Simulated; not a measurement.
# SiH2O (singlet): CAM-B3LYP, wB97M-V, B2PLYP, RKS PBE0 over a scan of the distance Si1–O2, cc-pVTZ

How well do these functionals follow the top wave-function level for SiH2O (singlet) over a scan of the distance Si1–O2?

The runs use an electronic-structure code, Gaussian basis; cc-pVTZ, all electrons in the functionals, frozen cores in the correlation of double hybrids and RPA.

To be run: CAM-B3LYP, wB97M-V, B2PLYP, RKS PBE0, at 1.508 Å; 1.657 Å; 1.854 Å; 2.341 Å; 3.050 Å; 4.498 Å.

4 further runs of the same task are left out: 4 for a known fault of the program.

## (1) What is computed

The geometry derives from a PBE0/def2-TZVP stationary point (not a proven minimum). One bond is set to the value named and the two fragments are kept rigid.

4 atoms, charge 0, spin multiplicity 1.

Atoms are counted from 1 here; the program's logs count them from 0.

Bond lengths: Si1–O2 1.657 Å, Si1–H3 1.532 Å, O2–H4 0.961 Å. Angles: O2–Si1–H3 94.4°, Si1–O2–H4 114.2°.

No dispersion term is added; wB97M-V holds VV10 nonlocal correlation.

The geometry shown and the zero of energy belong to the point 1.657 Å. The yardstick, UCCSD(T), and other wave-function levels (R restricted, U unrestricted, valence and pair active spaces) come from earlier runs.

## (2) CAM-B3LYP, 1.508 Å

Input file in.yaml:

```yaml
crystal:
  periodic: [false, false, false]
  atoms:
    - {symbol: Si, position_ang: [0.000000, -0.109237, 0.551822]}
    - {symbol: O, position_ang: [0.000000, 0.146113, -0.934402]}
    - {symbol: H, position_ang: [0.000000, 1.375904, 0.926331]}
    - {symbol: H, position_ang: [0.000000, -0.651406, -1.470336]}
basis:
  gaussian: {orbitals: cc-pVTZ}
magnetization: {spin_polarized: true, initial_magnetization: 0}
hamiltonian: {xc: {name: CAM-B3LYP}}
```

On the command line:

```
dft run in.yaml --threads 1 --pin off --events-out ev --progress --plain --max-ram 8192MiB --backend cpu
```

What it wrote, shortened:

```text
Functional definition: CAM-B3LYP
  name "CAM-B3LYP"
  cite "Yanai, Tew & Handy, Chem. Phys. Lett. 393, 51 (2004) doi:10.1016/j.cplett.2004.06.011"
  cite "Iikura, Tsuneda, Yanai & Hirao, J. Chem. Phys. 115, 3540 (2001) doi:10.1063/1.1383587"
  cite "Becke, Phys. Rev. A 38, 3098 (1988) doi:10.1103/PhysRevA.38.3098"
  cite "Lee, Yang & Parr, Phys. Rev. B 37, 785 (1988) doi:10.1103/PhysRevB.37.785"
  cite "Vosko, Wilk & Nusair, Can. J. Phys. 58, 1200 (1980) doi:10.1139/p80-159"
[...]
  # Exact exchange under (alpha + beta erf(omega r))/r, Becke's under what is left of 1/r.
[...]
571 factors; their error is unknown
132 factors; integrals over basis functions are off by at most 6.8e-5 eV
[...]
mean field -9956.95803171 eV, -365.9114585968 hartree, gradient 5.6e-5 eV, S^2 0.000000; 1 other end points of the search recorded, 0 dependent functions left out
reference -9956.95812004 eV, -365.9114618430 hartree; 12, 12 occupied and 80, 80 virtual orbitals, 571 factors
Total energy: -9956.95812004 eV, -365.9114618430 hartree
```

Wall time 3.2 s (1 thread of AMD EPYC 7R13, shared host).

From the report: ⟨S²⟩ of the determinant 0.000 (pure singlet: 0.00).

## (3) CAM-B3LYP, 1.657 Å

Input file in.yaml:

```yaml
crystal:
  periodic: [false, false, false]
  atoms:
    - {symbol: Si, position_ang: [0.000000, -0.118572, 0.606157]}
    - {symbol: O, position_ang: [0.000000, 0.162082, -1.027349]}
    - {symbol: H, position_ang: [0.000000, 1.366569, 0.980666]}
    - {symbol: H, position_ang: [0.000000, -0.635437, -1.563283]}
basis:
  gaussian: {orbitals: cc-pVTZ}
magnetization: {spin_polarized: true, initial_magnetization: 0}
hamiltonian: {xc: {name: CAM-B3LYP}}
```

Same command.

What it wrote, shortened:

```text
Functional definition: CAM-B3LYP
  name "CAM-B3LYP"
  cite "Yanai, Tew & Handy, Chem. Phys. Lett. 393, 51 (2004) doi:10.1016/j.cplett.2004.06.011"
  cite "Iikura, Tsuneda, Yanai & Hirao, J. Chem. Phys. 115, 3540 (2001) doi:10.1063/1.1383587"
  cite "Becke, Phys. Rev. A 38, 3098 (1988) doi:10.1103/PhysRevA.38.3098"
  cite "Lee, Yang & Parr, Phys. Rev. B 37, 785 (1988) doi:10.1103/PhysRevB.37.785"
[...]
  # Exact exchange under (alpha + beta erf(omega r))/r, Becke's under what is left of 1/r.
[...]
571 factors; their error is unknown
132 factors; integrals over basis functions are off by at most 7.5e-5 eV
[...]
mean field -9957.42688412 eV, -365.9286886052 hartree, gradient 5.9e-6 eV, S^2 0.000000; 1 other end points of the search recorded, 0 dependent functions left out
reference -9957.42697185 eV, -365.9286918292 hartree; 12, 12 occupied and 80, 80 virtual orbitals, 571 factors
Total energy: -9957.42697185 eV, -365.9286918292 hartree
```

It took 3.7 s on 1 thread of AMD EPYC 7R13, shared host.

From the report: ⟨S²⟩ of the determinant 0.000 (pure singlet: 0.00).

## (4) CAM-B3LYP, 1.854 Å

Input file in.yaml:

```yaml
crystal:
  periodic: [false, false, false]
  atoms:
    - {symbol: Si, position_ang: [0.000000, -0.130851, 0.677624]}
    - {symbol: O, position_ang: [0.000000, 0.183087, -1.149604]}
    - {symbol: H, position_ang: [0.000000, 1.354290, 1.052133]}
    - {symbol: H, position_ang: [0.000000, -0.614432, -1.685538]}
basis:
  gaussian: {orbitals: cc-pVTZ}
magnetization: {spin_polarized: true, initial_magnetization: 0}
hamiltonian: {xc: {name: CAM-B3LYP}}
```

The command is unchanged.

What it wrote, shortened:

```text
Functional definition: CAM-B3LYP
  name "CAM-B3LYP"
  cite "Yanai, Tew & Handy, Chem. Phys. Lett. 393, 51 (2004) doi:10.1016/j.cplett.2004.06.011"
  cite "Iikura, Tsuneda, Yanai & Hirao, J. Chem. Phys. 115, 3540 (2001) doi:10.1063/1.1383587"
  cite "Becke, Phys. Rev. A 38, 3098 (1988) doi:10.1103/PhysRevA.38.3098"
  cite "Lee, Yang & Parr, Phys. Rev. B 37, 785 (1988) doi:10.1103/PhysRevB.37.785"
[...]
  # Exact exchange under (alpha + beta erf(omega r))/r, Becke's under what is left of 1/r.
[...]
571 factors; their error is unknown
132 factors; integrals over basis functions are off by at most 8.1e-5 eV
[...]
mean field -9957.02265072 eV, -365.9138333016 hartree, gradient 3.9e-5 eV, S^2 0.000000; 1 other end points of the search recorded, 0 dependent functions left out
reference -9957.02273928 eV, -365.9138365561 hartree; 12, 12 occupied and 80, 80 virtual orbitals, 571 factors
Total energy: -9957.02273928 eV, -365.9138365561 hartree
```

Wall time 4.3 s (1 thread of AMD EPYC 7R13, shared host).

From the report: ⟨S²⟩ of the determinant 0.000 (pure singlet: 0.00).

From 1.657 Å: +39.0 kJ/mol.

## (5) CAM-B3LYP, 2.341 Å

Input file in.yaml:

```yaml
crystal:
  periodic: [false, false, false]
  atoms:
    - {symbol: Si, position_ang: [0.000000, -0.161273, 0.854692]}
    - {symbol: O, position_ang: [0.000000, 0.235128, -1.452503]}
    - {symbol: H, position_ang: [0.000000, 1.323868, 1.229201]}
    - {symbol: H, position_ang: [0.000000, -0.562391, -1.988437]}
basis:
  gaussian: {orbitals: cc-pVTZ}
magnetization: {spin_polarized: true, initial_magnetization: 0}
hamiltonian: {xc: {name: CAM-B3LYP}}
```

Same command.

What it wrote, shortened:

```text
Functional definition: CAM-B3LYP
  name "CAM-B3LYP"
  cite "Yanai, Tew & Handy, Chem. Phys. Lett. 393, 51 (2004) doi:10.1016/j.cplett.2004.06.011"
  cite "Iikura, Tsuneda, Yanai & Hirao, J. Chem. Phys. 115, 3540 (2001) doi:10.1063/1.1383587"
  cite "Becke, Phys. Rev. A 38, 3098 (1988) doi:10.1103/PhysRevA.38.3098"
  cite "Lee, Yang & Parr, Phys. Rev. B 37, 785 (1988) doi:10.1103/PhysRevB.37.785"
[...]
  # Exact exchange under (alpha + beta erf(omega r))/r, Becke's under what is left of 1/r.
[...]
571 factors; their error is unknown
132 factors; integrals over basis functions are off by at most 7.8e-5 eV
[...]
mean field -9954.90617490 eV, -365.8360542498 hartree, gradient 4.2e-5 eV, S^2 0.000000; 1 other end points of the search recorded, 0 dependent functions left out
reference -9954.90626571 eV, -365.8360575871 hartree; 12, 12 occupied and 80, 80 virtual orbitals, 571 factors
Total energy: -9954.90626571 eV, -365.8360575871 hartree
```

Wall time 4.4 s (1 thread of AMD EPYC 7R13, shared host).

From the report: ⟨S²⟩ of the determinant 0.000 (pure singlet: 0.00).

From 1.657 Å: +243.2 kJ/mol.

## (6) CAM-B3LYP, 3.050 Å

Input file in.yaml:

```yaml
crystal:
  periodic: [false, false, false]
  atoms:
    - {symbol: Si, position_ang: [0.000000, -0.205563, 1.112476]}
    - {symbol: O, position_ang: [0.000000, 0.310893, -1.893480]}
    - {symbol: H, position_ang: [0.000000, 1.279578, 1.486985]}
    - {symbol: H, position_ang: [0.000000, -0.486626, -2.429414]}
basis:
  gaussian: {orbitals: cc-pVTZ}
magnetization: {spin_polarized: true, initial_magnetization: 0}
hamiltonian: {xc: {name: CAM-B3LYP}}
```

Launched as before.

What it wrote, shortened:

```text
Functional definition: CAM-B3LYP
  name "CAM-B3LYP"
  cite "Yanai, Tew & Handy, Chem. Phys. Lett. 393, 51 (2004) doi:10.1016/j.cplett.2004.06.011"
  cite "Iikura, Tsuneda, Yanai & Hirao, J. Chem. Phys. 115, 3540 (2001) doi:10.1063/1.1383587"
  cite "Becke, Phys. Rev. A 38, 3098 (1988) doi:10.1103/PhysRevA.38.3098"
  cite "Lee, Yang & Parr, Phys. Rev. B 37, 785 (1988) doi:10.1103/PhysRevB.37.785"
[...]
  # Exact exchange under (alpha + beta erf(omega r))/r, Becke's under what is left of 1/r.
[...]
571 factors; their error is unknown
132 factors; integrals over basis functions are off by at most 8.7e-5 eV
[...]
mean field -9952.80098371 eV, -365.7586899006 hartree, gradient 3.3e-6 eV, S^2 0.602127; 6 other end points of the search recorded, 0 dependent functions left out
reference -9952.80108050 eV, -365.7586934576 hartree; 12, 12 occupied and 80, 80 virtual orbitals, 571 factors
Total energy: -9952.80108050 eV, -365.7586934576 hartree
```

Wall time 11 s (1 thread of AMD EPYC 7R13, shared host).

From the report: ⟨S²⟩ of the determinant 0.602 (pure singlet: 0.00). The determinant is far from a pure spin state, so its energy mixes those of several spin states (harmless only where they are near-degenerate, as at dissociation).

From 1.657 Å: +446.3 kJ/mol.

## (7) CAM-B3LYP, 4.498 Å

Input file in.yaml:

```yaml
crystal:
  periodic: [false, false, false]
  atoms:
    - {symbol: Si, position_ang: [0.000000, -0.296018, 1.638953]}
    - {symbol: O, position_ang: [0.000000, 0.465628, -2.794093]}
    - {symbol: H, position_ang: [0.000000, 1.189123, 2.013462]}
    - {symbol: H, position_ang: [0.000000, -0.331891, -3.330027]}
basis:
  gaussian: {orbitals: cc-pVTZ}
magnetization: {spin_polarized: true, initial_magnetization: 0}
hamiltonian: {xc: {name: CAM-B3LYP}}
```

Launched as before.

What it wrote, shortened:

```text
Functional definition: CAM-B3LYP
  name "CAM-B3LYP"
  cite "Yanai, Tew & Handy, Chem. Phys. Lett. 393, 51 (2004) doi:10.1016/j.cplett.2004.06.011"
  cite "Iikura, Tsuneda, Yanai & Hirao, J. Chem. Phys. 115, 3540 (2001) doi:10.1063/1.1383587"
  cite "Becke, Phys. Rev. A 38, 3098 (1988) doi:10.1103/PhysRevA.38.3098"
  cite "Lee, Yang & Parr, Phys. Rev. B 37, 785 (1988) doi:10.1103/PhysRevB.37.785"
[...]
  # Exact exchange under (alpha + beta erf(omega r))/r, Becke's under what is left of 1/r.
[...]
571 factors; their error is unknown
132 factors; integrals over basis functions are off by at most 1.1e-4 eV
[...]
mean field -9952.22204400 eV, -365.7374142586 hartree, gradient 7.1e-6 eV, S^2 1.007551; 9 other end points of the search recorded, 0 dependent functions left out
reference -9952.22215202 eV, -365.7374182284 hartree; 12, 12 occupied and 80, 80 virtual orbitals, 571 factors
Total energy: -9952.22215202 eV, -365.7374182284 hartree
```

It took 31 s on 1 thread of AMD EPYC 7R13, shared host.

From the report: ⟨S²⟩ of the determinant 1.008 (pure singlet: 0.00). The determinant is far from a pure spin state, so its energy mixes those of several spin states (harmless only where they are near-degenerate, as at dissociation).

From 1.657 Å: +502.2 kJ/mol.

## (8) wB97M-V, 1.508 Å

Input file in.yaml:

```yaml
crystal:
  periodic: [false, false, false]
  atoms:
    - {symbol: Si, position_ang: [0.000000, -0.109237, 0.551822]}
    - {symbol: O, position_ang: [0.000000, 0.146113, -0.934402]}
    - {symbol: H, position_ang: [0.000000, 1.375904, 0.926331]}
    - {symbol: H, position_ang: [0.000000, -0.651406, -1.470336]}
basis:
  gaussian: {orbitals: cc-pVTZ}
magnetization: {spin_polarized: true, initial_magnetization: 0}
hamiltonian: {xc: {name: wB97M-V}}
output: {forces: true, orbitals: {seedname: orbitals}}
```

The command is unchanged.

What it wrote, shortened:

```text
Functional definition: wB97M-V
  name "wB97M-V"
  cite "Mardirossian & Head-Gordon, J. Chem. Phys. 144, 214110 (2016) doi:10.1063/1.4952647"
  cite "Becke, J. Chem. Phys. 107, 8554 (1997) doi:10.1063/1.475007"
  cite "Vydrov & Van Voorhis, J. Chem. Phys. 133, 244103 (2010) doi:10.1063/1.3521275"
  # Of w^i u^j: cxij and so on, Table III.
[...]
  gx(w, u) = 1 - cx + cx01*u + cx10*w
[...]
Total energy: -9956.25249390 eV, -365.8855305605 hartree
Atom 0 at     0.000000    -0.109237     0.551822 Å, force     0.000000    -0.867634     7.040506 eV/Å
Atom 1 at     0.000000     0.146113    -0.934402 Å, force    -0.000000     0.690959    -6.981205 eV/Å
Atom 2 at     0.000000     1.375904     0.926331 Å, force    -0.000000     0.024849     0.210076 eV/Å
Atom 3 at     0.000000    -0.651406    -1.470336 Å, force    -0.000000     0.151825    -0.269377 eV/Å
Dipole moment:    -0.000000    -0.240295    -0.280229 e Å
```

Run time: 8 s. Hardware: 1 thread of AMD EPYC 7R13, shared host.

From the report: ⟨S²⟩ of the determinant 0.000 (pure singlet: 0.00).

## (9) wB97M-V, 1.657 Å

Input file in.yaml:

```yaml
crystal:
  periodic: [false, false, false]
  atoms:
    - {symbol: Si, position_ang: [0.000000, -0.118572, 0.606157]}
    - {symbol: O, position_ang: [0.000000, 0.162082, -1.027349]}
    - {symbol: H, position_ang: [0.000000, 1.366569, 0.980666]}
    - {symbol: H, position_ang: [0.000000, -0.635437, -1.563283]}
basis:
  gaussian: {orbitals: cc-pVTZ}
magnetization: {spin_polarized: true, initial_magnetization: 0}
hamiltonian: {xc: {name: wB97M-V}}
output: {forces: true, orbitals: {seedname: orbitals}}
```

The command is unchanged.

What it wrote, shortened:

```text
Functional definition: wB97M-V
  name "wB97M-V"
  cite "Mardirossian & Head-Gordon, J. Chem. Phys. 144, 214110 (2016) doi:10.1063/1.4952647"
  cite "Becke, J. Chem. Phys. 107, 8554 (1997) doi:10.1063/1.475007"
  cite "Vydrov & Van Voorhis, J. Chem. Phys. 133, 244103 (2010) doi:10.1063/1.3521275"
  # Of w^i u^j: cxij and so on, Table III.
[...]
  gx(w, u) = 1 - cx + cx01*u + cx10*w
[...]
Total energy: -9956.74895644 eV, -365.9037752223 hartree
Atom 0 at     0.000000    -0.118572     0.606157 Å, force     0.000000     0.008165     0.273510 eV/Å
Atom 1 at     0.000000     0.162082    -1.027349 Å, force    -0.000000     0.044956    -0.260658 eV/Å
Atom 2 at     0.000000     1.366569     0.980666 Å, force    -0.000000    -0.059325    -0.021273 eV/Å
Atom 3 at     0.000000    -0.635437    -1.563283 Å, force    -0.000000     0.006204     0.008422 eV/Å
Dipole moment:    -0.000000    -0.243399    -0.129962 e Å
```

It took 7 s on 1 thread of AMD EPYC 7R13, shared host.

From the report: ⟨S²⟩ of the determinant 0.000 (pure singlet: 0.00).

## (10) wB97M-V, 1.854 Å

Input file in.yaml:

```yaml
crystal:
  periodic: [false, false, false]
  atoms:
    - {symbol: Si, position_ang: [0.000000, -0.130851, 0.677624]}
    - {symbol: O, position_ang: [0.000000, 0.183087, -1.149604]}
    - {symbol: H, position_ang: [0.000000, 1.354290, 1.052133]}
    - {symbol: H, position_ang: [0.000000, -0.614432, -1.685538]}
basis:
  gaussian: {orbitals: cc-pVTZ}
magnetization: {spin_polarized: true, initial_magnetization: 0}
hamiltonian: {xc: {name: wB97M-V}}
output: {orbitals: {seedname: orbitals}}
```

Same command.

What it wrote, shortened:

```text
Functional definition: wB97M-V
  name "wB97M-V"
  cite "Mardirossian & Head-Gordon, J. Chem. Phys. 144, 214110 (2016) doi:10.1063/1.4952647"
  cite "Becke, J. Chem. Phys. 107, 8554 (1997) doi:10.1063/1.475007"
  cite "Vydrov & Van Voorhis, J. Chem. Phys. 133, 244103 (2010) doi:10.1063/1.3521275"
  # Of w^i u^j: cxij and so on, Table III.
[...]
  gx(w, u) = 1 - cx + cx01*u + cx10*w
[...]
      + integral(e_c_pw_mod_opposite_spin*gos(b97_w_opposite, b97_u_opposite)) + vv10(b, c)
571 factors; their error is unknown
121 factors; integrals over basis functions are off by at most 3.6e-5 eV
[...]
mean field -9956.36825610 eV, -365.8897847429 hartree, gradient 7.6e-5 eV, S^2 0.000000; 0 other end points of the search recorded, 0 dependent functions left out
reference -9956.36829018 eV, -365.8897859952 hartree; 12, 12 occupied and 80, 80 virtual orbitals, 571 factors
Total energy: -9956.36829018 eV, -365.8897859952 hartree
```

Run time: 6.5 s. Hardware: 1 thread of AMD EPYC 7R13, shared host.

From the report: ⟨S²⟩ of the determinant 0.000 (pure singlet: 0.00).

From 1.657 Å: +36.7 kJ/mol.

## (11) wB97M-V, 2.341 Å

Input file in.yaml:

```yaml
crystal:
  periodic: [false, false, false]
  atoms:
    - {symbol: Si, position_ang: [0.000000, -0.161273, 0.854692]}
    - {symbol: O, position_ang: [0.000000, 0.235128, -1.452503]}
    - {symbol: H, position_ang: [0.000000, 1.323868, 1.229201]}
    - {symbol: H, position_ang: [0.000000, -0.562391, -1.988437]}
basis:
  gaussian: {orbitals: cc-pVTZ}
magnetization: {spin_polarized: true, initial_magnetization: 0}
hamiltonian: {xc: {name: wB97M-V}}
output: {forces: true, orbitals: {seedname: orbitals}}
```

Same command.

What it wrote, shortened:

```text
Functional definition: wB97M-V
  name "wB97M-V"
  cite "Mardirossian & Head-Gordon, J. Chem. Phys. 144, 214110 (2016) doi:10.1063/1.4952647"
  cite "Becke, J. Chem. Phys. 107, 8554 (1997) doi:10.1063/1.475007"
  cite "Vydrov & Van Voorhis, J. Chem. Phys. 133, 244103 (2010) doi:10.1063/1.3521275"
  # Of w^i u^j: cxij and so on, Table III.
[...]
  gx(w, u) = 1 - cx + cx01*u + cx10*w
[...]
Total energy: -9954.25314316 eV, -365.8120557759 hartree
Atom 0 at     0.000000    -0.161273     0.854692 Å, force    -0.000000     0.407945    -3.979727 eV/Å
Atom 1 at     0.000000     0.235128    -1.452503 Å, force     0.000000     0.095407     3.919913 eV/Å
Atom 2 at     0.000000     1.323868     1.229201 Å, force     0.000000    -0.118229    -0.370747 eV/Å
Atom 3 at     0.000000    -0.562391    -1.988437 Å, force     0.000000    -0.385123     0.430561 eV/Å
Dipole moment:     0.000000    -0.303844     0.579372 e Å
```

Run time: 7 s. Hardware: 1 thread of AMD EPYC 7R13, shared host.

From the report: ⟨S²⟩ of the determinant 0.000 (pure singlet: 0.00).

From 1.657 Å: +240.8 kJ/mol.

## (12) wB97M-V, 3.050 Å

Input file in.yaml:

```yaml
crystal:
  periodic: [false, false, false]
  atoms:
    - {symbol: Si, position_ang: [0.000000, -0.205563, 1.112476]}
    - {symbol: O, position_ang: [0.000000, 0.310893, -1.893480]}
    - {symbol: H, position_ang: [0.000000, 1.279578, 1.486985]}
    - {symbol: H, position_ang: [0.000000, -0.486626, -2.429414]}
basis:
  gaussian: {orbitals: cc-pVTZ}
magnetization: {spin_polarized: true, initial_magnetization: 0}
hamiltonian: {xc: {name: wB97M-V}}
output: {forces: true, orbitals: {seedname: orbitals}}
```

The command is unchanged.

What it wrote:

```text
Functional definition: wB97M-V
  name "wB97M-V"
  cite "Mardirossian & Head-Gordon, J. Chem. Phys. 144, 214110 (2016) doi:10.1063/1.4952647"
  cite "Becke, J. Chem. Phys. 107, 8554 (1997) doi:10.1063/1.475007"
  cite "Vydrov & Van Voorhis, J. Chem. Phys. 133, 244103 (2010) doi:10.1063/1.3521275"
  # Of w^i u^j: cxij and so on, Table III.
  parameter omega = 0.3/bohr
  parameter cx = 0.15
  parameter cx01 = 1.007
  parameter cx10 = 0.259
  parameter css00 = 0.443
  parameter css04 = -1.437
  parameter css10 = -4.535
  parameter css20 = -3.390
  parameter css43 = 4.278
  parameter cos00 = 1.000
  parameter cos10 = 1.358
  parameter cos20 = 2.924
  parameter cos21 = -8.812
  parameter cos60 = -1.390
  parameter cos61 = 9.142
  parameter b = 6.0
  parameter c = 0.01
  gx(w, u) = 1 - cx + cx01*u + cx10*w
  gss(w, u) = css00 + css04*u^4 + css10*w + css20*w^2 + css43*w^4*u^3
  gos(w, u) = cos00 + cos10*w + (cos20 + cos21*u)*w^2 + (cos60 + cos61*u)*w^6
  exchange = spin_sum(e_x_unif_sr(omega)*gx(b97_w, b97_u_x)) + cx*exact_x_sr(omega) + exact_x_lr(omega)
  correlation = spin_sum(e_c_pw_mod_same_spin*gss(b97_w, b97_u_same))
      + integral(e_c_pw_mod_opposite_spin*gos(b97_w_opposite, b97_u_opposite)) + vv10(b, c)
571 factors; their error is unknown
121 factors; integrals over basis functions are off by at most 3.9e-5 eV
mean field evaluation 1: about -9943.2609 eV, gradient 4.4e1 eV
mean field evaluation 2: about -9823.9087 eV, gradient 1.1e2 eV
mean field evaluation 4: about -9951.4854 eV, gradient 4.7e0 eV
mean field evaluation 8: about -9951.7699 eV, gradient 2.6e-1 eV
mean field evaluation 16: about -9951.7805 eV, gradient 2.4e-3 eV
mean field evaluation 32: about -9951.9757 eV, gradient 6.8e-4 eV
mean field evaluation 64: about -9951.5691 eV, gradient 5.0e0 eV
mean field -9951.97573085 eV, -365.7283624172 hartree, gradient 4.7e-6 eV, S^2 0.545672; 5 other end points of the search recorded, 0 dependent functions left out
the calculation of the forces begins
reference -9951.97576757 eV, -365.7283637668 hartree; 12, 12 occupied and 80, 80 virtual orbitals, 571 factors
Total energy: -9951.97576757 eV, -365.7283637668 hartree
Atom 0 at     0.000000    -0.205563     1.112476 Å, force     0.000000     0.185641    -1.315780 eV/Å
Atom 1 at     0.000000     0.310893    -1.893480 Å, force     0.000000     0.455200     1.372826 eV/Å
Atom 2 at     0.000000     1.279578     1.486985 Å, force     0.000000    -0.136851    -0.203558 eV/Å
Atom 3 at     0.000000    -0.486626    -2.429414 Å, force    -0.000000    -0.503990     0.146512 eV/Å
Dipole moment:     0.000000    -0.320904     0.569787 e Å
```

Run time: 34 s. Hardware: 1 thread of AMD EPYC 7R13, shared host; peak memory 0.26 GiB.

From the report: ⟨S²⟩ of the determinant 0.546 (pure singlet: 0.00). The determinant is far from a pure spin state, so its energy mixes those of several spin states (harmless only where they are near-degenerate, as at dissociation).

From 1.657 Å: +460.5 kJ/mol.

[end of part 1 of 2]
